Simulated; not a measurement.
In LDA (plane waves, PAW), BaTiO$_{3}$ in the cubic perovskite structure (Pm-3m) relaxes to a = 3.935 Å. Ba has 12 nearest neighbours from 2.78 Å (cuboctahedral); Ti has 6 nearest neighbours from 1.97 Å (octahedral). Its formation energy from the elements is -3.33 eV/atom, with no fitted shifts.

The Kohn–Sham gap is 1.83 eV (indirect). The valence maximum lies at R and the conduction minimum at Γ.

The bulk modulus is 195 GPa. The relaxed-ion elastic constants in GPa are C11 = 349, C12 = 119, C44 = 132. The elastic constants imply a Debye temperature near 636 K. Perturbation theory gives ε∞ = 6.72. Born charges are Ba +2.78, Ti +7.35, O -3.38 e. The phonon dispersion is unstable, down to 158i cm⁻¹. Without the LO–TO term the highest mode at Γ lies at 480 cm⁻¹.

Measured, for comparison: gap (eV) 3.20 [temperature not stated; as given in Yu-ichiro Matsushita, Kazuma Nakamura, Atsushi Oshiyama, Physical Review B (2011), arXiv:1104.2769] against 1.83 (no spin–orbit coupling); a (Å) 4.001 [high temperature; as given in Yubo Zhang, Jianwei Sun, John P. Perdew et al., Physical review. B. (2017), arXiv:1702.04817] against 3.935; B₀ (GPa) 162 [temperature not stated; as given in Yu-ichiro Matsushita, Kazuma Nakamura, Atsushi Oshiyama, Physical Review B (2011), arXiv:1104.2769] against 195. The calculation is for a static lattice.

This is a known high-temperature phase of the composition, computed here at zero pressure and temperature. The LDA relaxation kept the symmetry of its start. No spin polarisation was allowed. The references are the lowest solids computed at this level, not always the standard phases (solids in place of the gases). Scalar-relativistic: spin–orbit coupling is off unless named, which matters more the heavier the elements.

Potentials: the earlier of the program's two PAW sets. The files were generated under PBE; for other functionals the program regenerates the frozen cores, and for LDA and PBEsol the local potential too.
